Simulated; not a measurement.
According to plane-wave PAW PBEsol, Sc in the hcp (Mg type) structure (P6_3/mmc) relaxes to a = 3.277 Å, c = 5.082 Å. Sc has 12 nearest neighbours from 3.17 Å (anticuboctahedral).

Electronic character: metallic (no gap). The magnetic state found is non-magnetic (starting moments vanished).

An equation-of-state fit gives a bulk modulus of 57.1 GPa. The relaxed-ion elastic constants in GPa are C11 = 105, C12 = 39.4, C13 = 30.6, C33 = 105, C44 = 32.7. The elastic constants imply a Debye temperature near 377 K. The highest mode at Γ lies at 232 cm⁻¹.

Measured, for comparison: V (Å³/atom) 24.77 [static lattice; 0 K; as given in K. Lejaeghere, V. Van Speybroeck, G. Van Oost et al., Critical reviews in solid state and materials sciences (2013), arXiv:1204.2733] against 23.64; B₀ (GPa) 55.6 [static lattice; 0 K; sources disagree; as given in Vázquez-Parga, Fernández-Martínez, Viñes, J. Chem. Theory Comput. (2023), doi:10.1021/acs.jctc.3c00612] against 57.1; C11 (GPa) 99.0 [temperature not stated; as given in Michael J. Mehl, Dimitrios A. Papaconstantopoulos, Physical review. B, Condensed matter (1996), arXiv:mtrl-th/9602003] against 105. The calculation is for a static lattice.

Symmetry was held in the PBEsol relaxation; of distortions, only those at the zone centre were tested. The workflow began spin-polarised and lost its moments. As this level gives no gap, shear constants depend on the k-mesh and smearing (Fermi–Dirac, 0.1 eV here). As this level gives no gap, phonon frequencies hold no LO–TO term and depend on the k-mesh and smearing (Fermi–Dirac, 0.1 eV here). Axis ratios of metals converge slowly with the k-mesh, so a and c are less sure than the volume. On the denser mesh and wider smearing of the elastic run this cell carries a stress of 0.4 GPa.

Potentials: the earlier of the program's two PAW sets. The files were generated under PBE; for other functionals the program regenerates the frozen cores, and for LDA and PBEsol the local potential too.
